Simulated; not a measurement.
**Cr: computed property card**

Cr:
```xyz
2
Lattice="2.8658 0.0000 0.0000 0.0000 2.8658 0.0000 0.0000 0.0000 2.8658" Properties=species:S:1:pos:R:3 pbc="T T T"
Cr     0.0000     0.0000     0.0000
Cr     1.4329     1.4329     1.4329
```
Starting moments (μB, in the order of the atoms Cr Cr): 1.1 -1.1.

Space group Im-3m (No. 229), bcc (W type); conventional cell a = 2.8658 Å, b = 2.8658 Å, c = 2.8658 Å, α = 90.00°, β = 90.00°, γ = 90.00°.

Method: PBE (plane waves, PAW). Structure relaxed to zero pressure with the same functional. Other levels are named where they apply.

### Cell and energy

```json
{
  "volume_per_atom": "11.77 Å³",
  "density": "7.34 g/cm³"
}
```

### Electronic structure

```json
{
 "electronic_character": "metallic (no gap)",
 "Density of states at the Fermi level": "0.31 states/eV per atom (mean over ±0.08 eV)"
}
```

### Magnetism

```json
{
 "magnetic_order": "antiferromagnetic",
 "net_moment": "0.00 μB per atom"
}
```

### Mechanics

```json
{
 "Bulk modulus (Birch–Murnaghan fit)": "182 GPa",
 "Pressure derivative B′": "6.3"
}
```

Measured values beside these (the calculation is for a static lattice, so differences also hold thermal and zero-point effects unless the basis says static lattice):

| quantity | measured | PBE | basis and source |
|---|---|---|---|
| a (Å) | 2.877 | 2.866 | static lattice; 0 K; corrected for temperature and zero-point phonon effects; as given in H. Levämäki, M. P. J. Punkkinen, K. Kokko et al., Physical Review B (2014), arXiv:1402.3671 |
| B₀ (GPa) | 194 | 182 | static lattice; 0 K; corrected for temperature and zero-point phonon effects; sources disagree; as given in H. Levämäki, M. P. J. Punkkinen, K. Kokko et al., Physical Review B (2014), arXiv:1402.3671 |

The PBE relaxation kept the symmetry of its start, as lowered by the spin order. Magnetic state: antiferromagnetic, chosen from 3 collinear starts compared on coarse meshes (ties went to the first, and starts can fall back to one state), not a proven ground state. Textbook magnetic order: a spin-density-wave antiferromagnet. Point labels and valley counts follow the cell and symmetry of the run, lower than the named group.

Potentials: the earlier of the program's two PAW sets.
